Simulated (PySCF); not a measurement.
B3LYP has the VWN-RPA correlation part, as in Gaussian. 

The numbers are results of PySCF with B3LYP-D3(BJ)/def2-TZVP // PBE-D3(BJ)/def2-SVP, not measurements.

```python
import json, numpy as np
from pyscf import gto, dft
from fastk import lowrank_exchange
atoms = """
S      0.683094    -0.000003    -0.000002
H     -0.683094     0.000003     0.000002
"""
def scf(charge, spin, dm0=None):
    mol = gto.M(atom=atoms, basis='def2-tzvp', ecp={}, charge=charge, spin=spin, verbose=4, max_memory=5040)
    mf = dft.KS(mol, xc='b3lyp').density_fit(auxbasis="def2-universal-jkfit")
    mf.disp = 'd3bj'
    mf.grids.level = 3
    mf.conv_tol = 1e-8
    mf.max_cycle = 60
    mf.kernel(dm0)
    if not mf.converged:
        mf = mf.newton().run(mf.mo_coeff, mf.mo_occ).undo_soscf()
    return mf
mf = scf(0, 1)
lowrank_exchange(mf)  # same exchange matrices as the stock routine, built faster for response steps
mo, _, stable, _ = mf.stability(return_status=True)
if not stable:
    mf.kernel(mf.make_rdm1(mo, mf.mo_occ))
e, occ = np.ravel(mf.mo_energy), np.ravel(mf.mo_occ)
ev = 27.211386245988
occupied, empty = np.sort(e[occ > 0]) * ev, np.sort(e[occ == 0]) * ev
print("highest occupied levels (eV):", np.round(occupied[-6:], 3))
print("lowest empty levels (eV):", np.round(empty[:6], 3))
res = dict(converged=bool(mf.converged), energy=mf.e_tot, dispersion=float(mf.get_dispersion()) if mf.do_disp() else 0.0, nlc=bool(mf.do_nlc()), nao=mf.mol.nao, cycles=mf.cycles,
           occupied=occupied[-8:].tolist(), empty=empty[:8].tolist(), dipole=mf.dip_moment().tolist(), s2=float(mf.spin_square()[0]),
           mulliken=mf.mulliken_pop(verbose=3)[1].tolist(), meta_lowdin=mf.mulliken_meta(verbose=3)[1].tolist())
res["spin_pop"] = mf.mulliken_spin_pop(verbose=3)[1].tolist()
json.dump(res, open("result.json", "w"))
```

Output (fastk is a local helper that only speeds up exchange builds; the second block of atomic charges is the meta-Löwdin one):

```
nuclear repulsion = 6.19741600321629
number of shells = 17
number of NR pGTOs = 71
number of NR cGTOs = 43
basis = def2-tzvp
ecp = {}

******** <class 'pyscf.df.df_jk.DFUKS'> ********
method = DFUKS
initial guess = minao
damping factor = 0
level_shift factor = 0
DIIS = <class 'pyscf.scf.diis.CDIIS'>
diis_start_cycle = 1
diis_space = 8
diis_damp = 0
SCF conv_tol = 1e-08
SCF conv_tol_grad = None
SCF max_cycles = 60
direct_scf = False
number electrons alpha = 9  beta = 8
XC library pyscf.dft.libxc version 7.1.2
    S. Lehtola, C. Steigemann, M. J. T. Oliveira, and M. A. L. Marques,  SoftwareX 7, 1–5 (2018)
XC functionals = b3lyp
    P. J. Stephens, F. J. Devlin, C. F. Chabalowski, and M. J. Frisch,  J. Phys. Chem. 98, 11623 (1994)
radial grids:
    Treutler-Ahlrichs [JCP 102, 346 (1995); DOI:10.1063/1.469408] (M4) radial grids

becke partition: Becke, JCP 88, 2547 (1988); DOI:10.1063/1.454033
grids dens level: 3
symmetrized grids: False
small_rho_cutoff = 0
tot grids = 28688
******** <class 'pyscf.df.df.DF'> ********
auxbasis = def2-universal-jkfit
Calc dispersion correction with DFTD3.
Parameters: xc=b3lyp, version=d3bj, atm=False
init E= -398.670861733482
  alpha nocc = 9  HOMO = -0.281792386829841  LUMO = -0.008971737490306

WARN: beta  nocc = 8  HOMO -0.281792386829857 >= LUMO -0.281792386829841

WARN: HOMO -0.281792386829841 >= LUMO -0.281792386829841

cycle= 1 E= -398.768944683072  delta_E= -0.0981  |g|= 0.0902  |ddm|=  0.7
  alpha nocc = 9  HOMO = -0.264830659406286  LUMO = 0.0115834482794064
  beta  nocc = 8  HOMO = -0.250431948518568  LUMO = -0.174456302952635
  HOMO = -0.250431948519  LUMO = -0.174456302953  gap/eV = 2.06740
cycle= 2 E= -398.772464981615  delta_E= -0.00352  |g|= 0.0557  |ddm|= 0.15
  alpha nocc = 9  HOMO = -0.279828212828658  LUMO = 0.0123478672714512
  beta  nocc = 8  HOMO = -0.266262116240259  LUMO = -0.185130889208004
  HOMO = -0.26626211624  LUMO = -0.185130889208  gap/eV = 2.20769
cycle= 3 E= -398.774472318677  delta_E= -0.00201  |g|= 0.0204  |ddm|= 0.0787
  alpha nocc = 9  HOMO = -0.27692221494258  LUMO = 0.0128519866731907
  beta  nocc = 8  HOMO = -0.263843003695669  LUMO = -0.180232748731608
  HOMO = -0.263843003696  LUMO = -0.180232748732  gap/eV = 2.27515
cycle= 4 E= -398.774680217581  delta_E= -0.000208  |g|= 0.00225  |ddm|= 0.0175
  alpha nocc = 9  HOMO = -0.276293625725142  LUMO = 0.0129229283591599
  beta  nocc = 8  HOMO = -0.263413207043662  LUMO = -0.179012954995475
  HOMO = -0.263413207044  LUMO = -0.179012954995  gap/eV = 2.29665
cycle= 5 E= -398.774684438117  delta_E= -4.22e-06  |g|= 0.00033  |ddm|= 0.00315
  alpha nocc = 9  HOMO = -0.276385345878047  LUMO = 0.012853920237017
  beta  nocc = 8  HOMO = -0.263500462948851  LUMO = -0.179107150311367
  HOMO = -0.263500462949  LUMO = -0.179107150311  gap/eV = 2.29646
cycle= 6 E= -398.774684541733  delta_E= -1.04e-07  |g|= 0.000144  |ddm|= 0.000554
  alpha nocc = 9  HOMO = -0.276343211872639  LUMO = 0.0128816206810214
  beta  nocc = 8  HOMO = -0.263453770837685  LUMO = -0.179062234213038
  HOMO = -0.263453770838  LUMO = -0.179062234213  gap/eV = 2.29641
cycle= 7 E= -398.774684554169  delta_E= -1.24e-08  |g|= 4.05e-05  |ddm|= 0.000167
  alpha nocc = 9  HOMO = -0.27635366386345  LUMO = 0.0128768371268073
  beta  nocc = 8  HOMO = -0.263459772141381  LUMO = -0.179067308904962
  HOMO = -0.263459772141  LUMO = -0.179067308905  gap/eV = 2.29644
cycle= 8 E= -398.774684555642  delta_E= -1.47e-09  |g|= 3.94e-06  |ddm|= 4.88e-05
  alpha nocc = 9  HOMO = -0.276354512118495  LUMO = 0.0128761403133062
  beta  nocc = 8  HOMO = -0.263459914179133  LUMO = -0.179068060670946
  HOMO = -0.263459914179  LUMO = -0.179068060671  gap/eV = 2.29642
Extra cycle  E= -398.774684555666  delta_E= -2.44e-11  |g|= 1.53e-06  |ddm|= 6.37e-06
converged SCF energy = -398.774684555666  <S^2> = 0.75401422  2S+1 = 2.0040102
uhf_internal: lowest eigs of H = [-2.66857187e-06  2.80651354e-01  3.72050318e-01]
<class 'pyscf.df.df_jk.DFUKS'> wavefunction is stable in the internal stability analysis
highest occupied levels (eV): [-18.935 -11.234 -10.894  -8.793  -7.52   -7.169]
lowest empty levels (eV): [-4.873  0.125  0.35   4.531  4.759  7.023]
Calc dispersion correction with DFTD3.
Parameters: xc=b3lyp, version=d3bj, atm=False
Dipole moment(X, Y, Z, Debye): -0.85903,  0.00000,  0.00000
 ** Mulliken atomic charges   ( Nelec_alpha | Nelec_beta ) **
charge of  0S =     -0.15135  (     8.58716      7.56420 )
charge of  1H =      0.15135  (     0.41284      0.43580 )
 ** Mulliken pop alpha/beta on meta-lowdin orthogonal AOs **
 ** Mulliken atomic charges   ( Nelec_alpha | Nelec_beta ) **
charge of  0S =     -0.10753  (     8.56331      7.54421 )
charge of  1H =      0.10753  (     0.43669      0.45579 )
 ** Mulliken Spin Density (per atom)  **
spin density of  0 S =      1.02296
spin density of  1 H =     -0.02296
```

Cost: around 7 core-seconds (rough).
